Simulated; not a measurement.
# LiNa− (doublet): correlated methods under varied settings at distance Li1–Na2 = 3.024 Å, part 2 of 2

Gaussian basis; the settings change from run to run. The steps go on from the part before.

### Step 7. CASCI(1,6)/def2-SVPD

The input, in.yaml:

```yaml
crystal:
  periodic: [false, false, false]
  atoms:
    - {symbol: Li, position_ang: [0.000000, 0.000000, 0.000000]}
    - {symbol: Na, position_ang: [0.000000, 0.000000, 3.024000]}
basis:
  gaussian: {orbitals: def2-SVPD, fitting: {mean_field: def2-universal-jkfit}}
total_charge: -1
magnetization: {spin_polarized: false, initial_magnetization: 1}
hamiltonian: {pseudopotentials: {relativity: none}}
correlation: {active_space: {window: {electrons: 1, orbitals: 6}, fixed_orbitals: true, states: [{multiplicity: 2, weights: [0.5, 0.5, 0.5, 1]}]}}
```

The run is started by

```bash
> dft run in.yaml --threads 1 --pin off --events-out ev --progress --plain --max-ram 2393MiB
```

Standard output (excerpt; [...] marks lines left out):

```text
Functional definition: HF
  name "HF"
  cite "Fock, Z. Phys. 61, 126 (1930) doi:10.1007/BF01340294"
  parent pbe
[...]
163 factors; integrals over basis functions are off by at most 2.4e-1 eV
[...]
mean field -4604.75105734 eV, -169.2214801448 hartree, gradient 5.5e-6 eV, S^2 0.750000; 12 other end points of the search recorded, 0 dependent functions left out
reference -4604.75105734 eV, -169.2214801448 hartree; 8, 7 occupied and 22, 23 virtual orbitals, 163 factors
state -4604.75105734 eV, -169.2214801448 hartree
state -4603.72173434 eV, -169.1836532224 hartree
state -4603.72173434 eV, -169.1836532224 hartree
state -4602.91899582 eV, -169.1541531257 hartree
Total energy: -4603.60650353 eV, -169.1794185682 hartree
```

It took 0.3 s on 1 thread of Arm Neoverse V1, shared host.

From the report: 2 determinants; active occupations (of the averaged states) 0.40, 0.20, 0.20, 0.20, 0.00, 0.00.

### Step 8. CCSD(T) on ROHF/6-31++G**

The input, in.yaml:

```yaml
crystal:
  periodic: [false, false, false]
  atoms:
    - {symbol: Li, position_ang: [0.000000, 0.000000, 0.000000]}
    - {symbol: Na, position_ang: [0.000000, 0.000000, 3.024000]}
basis:
  gaussian: {orbitals: "6-31++G**", fitting: {mean_field: def2-universal-jkfit}}
total_charge: -1
magnetization: {spin_polarized: false, initial_magnetization: 1}
correlation: {method: ccsd_t, electrons: valence, diis_vectors: 2}
accuracy: high
```

Same command.

Standard output (excerpt; [...] marks lines left out):

```text
Functional definition: HF
  name "HF"
  cite "Fock, Z. Phys. 61, 126 (1930) doi:10.1007/BF01340294"
  parent pbe
[...]
163 factors; integrals over basis functions are off by at most 3.8e-1 eV
[...]
mean field -4606.27286153 eV, -169.2774054173 hartree, gradient 5.4e-9 eV, S^2 0.750000; 29 other end points of the search recorded, 0 dependent functions left out
[...]
determinant -4606.27286153 eV, -169.2774054173 hartree, with singles and doubles -4607.39950829 eV, -169.3188089221 hartree
determinant -4606.26484773 eV, -169.2771109155 hartree, with singles and doubles -4607.39077617 eV, -169.3184880226 hartree
determinant -4606.24549933 eV, -169.2763998749 hartree, with singles and doubles -4607.40936784 eV, -169.3191712538 hartree
determinant -4605.84833229 eV, -169.2618042557 hartree, with singles and doubles -4606.79701021 eV, -169.2966675262 hartree
[...]
determinant -4606.27286153 eV, -169.2774054173 hartree, with singles and doubles -4607.38217432 eV, -169.3181719106 hartree
determinant -4606.26484773 eV, -169.2771109155 hartree, with singles and doubles -4607.37535043 eV, -169.3179211371 hartree
determinant -4606.24549933 eV, -169.2763998749 hartree, with singles and doubles -4607.37891017 eV, -169.3180519551 hartree
1 core orbitals not correlated: weight in the atoms' cores, before any rotation towards them, 1.000 or more for the frozen orbitals, at most 0.000 for the correlated occupied ones
reference -4606.24549933 eV, -169.2763998749 hartree; 7, 6 occupied and 34, 35 virtual orbitals, 163 factors
second order -0.74044017 eV of doubles, -0.03946294 eV of singles
cycle   1  -1.13341068 eV  change    1.6e-7 eV  update   3.2e-6
[...]
cycle  17  -1.13341061 eV  change   1.2e-10 eV  update   1.6e-9
perturbative correction -0.04207712 eV, -0.0015463058 hartree
Total energy: -4607.42098706 eV, -169.3195982523 hartree
```

It took 5.5 s on 1 thread of Arm Neoverse V1, shared host.

From the report: correlation -1.1755 eV; T1 0.037; largest double amplitude 0.11.

### Step 9. CASSCF(1,3)/def2-SVPD

The input, in.yaml:

```yaml
crystal:
  periodic: [false, false, false]
  atoms:
    - {symbol: Li, position_ang: [0.000000, 0.000000, 0.000000]}
    - {symbol: Na, position_ang: [0.000000, 0.000000, 3.024000]}
basis:
  gaussian: {orbitals: def2-SVPD}
total_charge: -1
magnetization: {spin_polarized: false, initial_magnetization: 1}
correlation: {active_space: {window: {electrons: 1, orbitals: 3}, states: [{multiplicity: 2, weights: [1, 0.5]}], root: 1}}
accuracy: high
scf: {lower_state_search: off}
```

Same command.

Standard output (excerpt; [...] marks lines left out):

```text
Functional definition: HF
  name "HF"
  cite "Fock, Z. Phys. 61, 126 (1930) doi:10.1007/BF01340294"
  parent pbe
[...]
558 factors; integrals over basis functions are off by at most 3.5e-9 eV
[...]
mean field -4604.74525885 eV, -169.2212670542 hartree, gradient 1.5e-8 eV, S^2 0.750000; 0 other end points of the search recorded, 0 dependent functions left out
reference -4604.74525885 eV, -169.2212670542 hartree; 8, 7 occupied and 22, 23 virtual orbitals, 558 factors
state -4604.71980533 eV, -169.2203316547 hartree
state -4604.04063761 eV, -169.1953727013 hartree
Total energy: -4604.04063761 eV, -169.1953727013 hartree
Checks for a lower state left out: stability, starts, cluster_reference, orbital_swaps, neighbouring_geometries, increment
```

It took 0.27 s on 1 thread of Arm Neoverse V1, shared host.

From the report: 3 determinants; active occupations (of the averaged states) 0.67, 0.33, 0.00.

### Step 10. MRCISD+Q(relaxed)(3,5)/cc-pVDZ

The input, in.yaml:

```yaml
crystal:
  periodic: [false, false, false]
  atoms:
    - {symbol: Li, position_ang: [0.000000, 0.000000, 0.000000]}
    - {symbol: Na, position_ang: [0.000000, 0.000000, 3.024000]}
basis:
  gaussian: {orbitals: cc-pVDZ}
total_charge: -1
magnetization: {spin_polarized: false, initial_magnetization: 1}
correlation: {method: fic_mrcisd_q_relaxed, electrons: outside_noble_gas, active_space: {window: {electrons: 3, orbitals: 5}}}
scf: {lower_state_search: full}
```

Launched as before.

Standard output:

```text
Functional definition: HF
  name "HF"
  cite "Fock, Z. Phys. 61, 126 (1930) doi:10.1007/BF01340294"
  parent pbe
  exchange = exact_x
  correlation = 0
297 factors; integrals over basis functions are off by at most 7.2e-4 eV
mean field evaluation 1: about -4606.4369 eV, gradient 1.7e0 eV
mean field evaluation 2: about -4606.4399 eV, gradient 1.7e0 eV
mean field evaluation 4: about -4606.5125 eV, gradient 1.6e-1 eV
mean field evaluation 8: about -4606.5088 eV, gradient 5.6e-2 eV
mean field evaluation 16: about -4606.5569 eV, gradient 7.5e-3 eV
mean field evaluation 32: about -4604.7870 eV, gradient 4.4e0 eV
mean field evaluation 64: about -4605.8405 eV, gradient 2.2e-6 eV
mean field evaluation 96: about -4606.5512 eV, gradient 4.6e-1 eV
mean field evaluation 128: about -4605.8331 eV, gradient 3.3e-1 eV
mean field evaluation 160: about -4606.5599 eV, gradient 8.9e-6 eV
mean field -4606.55990032 eV, -169.2879538985 hartree, gradient 8.9e-6 eV, S^2 0.750000; 13 other end points of the search recorded, 0 dependent functions left out
reference -4606.55990032 eV, -169.2879538985 hartree; 8, 7 occupied and 24, 25 virtual orbitals, 297 factors
state -4607.37623156 eV, -169.3179535180 hartree
contracted CI cycle   1: correlation 0.00000000 eV, 0.0000000000 hartree, residual 1.52e0 eV
contracted CI cycle   2: correlation -0.20378551 eV, -0.0074889794 hartree, residual 6.94e-1 eV
contracted CI cycle   3: correlation -0.24965626 eV, -0.0091746985 hartree, residual 4.25e-1 eV
contracted CI cycle   4: correlation -0.27061872 eV, -0.0099450546 hartree, residual 2.94e-1 eV
contracted CI cycle   5: correlation -0.27925249 eV, -0.0102623398 hartree, residual 1.78e-1 eV
contracted CI cycle   6: correlation -0.28313601 eV, -0.0104050563 hartree, residual 1.15e-1 eV
contracted CI cycle   7: correlation -0.28439881 eV, -0.0104514635 hartree, residual 6.61e-2 eV
contracted CI cycle   8: correlation -0.28479912 eV, -0.0104661744 hartree, residual 3.13e-2 eV
contracted CI cycle   9: correlation -0.28486813 eV, -0.0104687108 hartree, residual 1.42e-2 eV
contracted CI cycle  10: correlation -0.28488333 eV, -0.0104692693 hartree, residual 7.84e-3 eV
contracted CI cycle  11: correlation -0.28488792 eV, -0.0104694379 hartree, residual 3.86e-3 eV
contracted CI cycle  12: correlation -0.28488901 eV, -0.0104694781 hartree, residual 2.10e-3 eV
contracted CI cycle  13: correlation -0.28488935 eV, -0.0104694907 hartree, residual 9.32e-4 eV
contracted CI cycle  14: correlation -0.28488942 eV, -0.0104694930 hartree, residual 5.01e-4 eV
state -4607.37623156 eV, -169.3179535180 hartree; corrected -4607.67624174 eV, -169.3289786888 hartree
state -4607.32563440 eV, -169.3160941068 hartree
contracted CI cycle   1: correlation 0.00000000 eV, 0.0000000000 hartree, residual 1.63e0 eV
contracted CI cycle   2: correlation -0.23680102 eV, -0.0087022768 hartree, residual 7.67e-1 eV
contracted CI cycle   3: correlation -0.29245138 eV, -0.0107473899 hartree, residual 4.66e-1 eV
contracted CI cycle   4: correlation -0.31730720 eV, -0.0116608243 hartree, residual 3.31e-1 eV
contracted CI cycle   5: correlation -0.32868241 eV, -0.0120788557 hartree, residual 2.06e-1 eV
contracted CI cycle   6: correlation -0.33357613 eV, -0.0122586966 hartree, residual 1.30e-1 eV
contracted CI cycle   7: correlation -0.33513644 eV, -0.0123160369 hartree, residual 6.94e-2 eV
contracted CI cycle   8: correlation -0.33561536 eV, -0.0123336371 hartree, residual 3.13e-2 eV
contracted CI cycle   9: correlation -0.33568607 eV, -0.0123362356 hartree, residual 1.53e-2 eV
contracted CI cycle  10: correlation -0.33570412 eV, -0.0123368989 hartree, residual 7.51e-3 eV
contracted CI cycle  11: correlation -0.33570848 eV, -0.0123370592 hartree, residual 3.79e-3 eV
contracted CI cycle  12: correlation -0.33570957 eV, -0.0123370991 hartree, residual 1.84e-3 eV
contracted CI cycle  13: correlation -0.33570986 eV, -0.0123371099 hartree, residual 7.91e-4 eV
state -4607.32563440 eV, -169.3160941068 hartree; corrected -4607.68293225 eV, -169.3292245607 hartree
state -4607.32563440 eV, -169.3160941068 hartree; corrected -4607.68293225 eV, -169.3292245607 hartree
WARN: the results are in doubt because another end's mean lies 0.051 eV lower, and its corrected mean 0.007 eV higher
Total energy: -4607.68293225 eV, -169.3292245607 hartree
In doubt: another end's mean lies 0.051 eV lower, and its corrected mean 0.007 eV higher
```

It took 1.4 s on 1 thread of Arm Neoverse V1, shared host.

From the report: 15 determinants; active occupations 1.78, 1.00, 0.13, 0.05, 0.05. Mind the lines of doubt at the end of the log.

### Step 11. The runs in one table

 † marks a result that the program doubts.

| level | correlated | functions | energy (eV) | time |
| --- | --- | --- | --- | --- |
| MRCISD+Q(3,5)/def2-SVPD (lowest root of an average) | valence | 30 | -4605.9209 | 2.6 s |
| BCCD(T) on UHF/6-31++G** | outside noble gas | 42 | -4607.3184 | 13 s |
| MRCISD+Q(relaxed)(3,2)/def2-SVP (relativity set) | all | 24 | -4611.1457 | 0.36 s |
| CISDT/pcseg-2 | outside noble gas | 34 | -4607.4100 | 1.3 s |
| CCSDT(Q)/B on UHF/def2-TZVP | outside noble gas | 46 | -4607.5800 | 11 s |
| CASCI(1,6)/def2-SVPD (mean of several states) |  | 30 | -4603.6065 | 0.3 s |
| CCSD(T) on ROHF/6-31++G** | valence | 42 | -4607.4210 | 5.5 s |
| CASSCF(1,3)/def2-SVPD (excited root 1 of an average) |  | 30 | -4604.0406 | 0.27 s |
| MRCISD+Q(relaxed)(3,5)/cc-pVDZ † | outside noble gas | 32 | -4607.6829 | 1.4 s |

### Step 12. What came out

What follows sums up all 2 parts.

```
quantity                                                         value
    runs                                                             9
quickest  CASSCF(1,3)/def2-SVPD (excited root 1 of an average), 0.27 s
 slowest                                BCCD(T) on UHF/6-31++G**, 13 s
```

What this shows: Total energies in different bases, with other cores or another treatment of relativity can't be set against each other. BCCD(T) on UHF/6-31++G** took 46 times as long as CASSCF(1,3)/def2-SVPD (excited root 1 of an average); the jobs differ in more than the method.
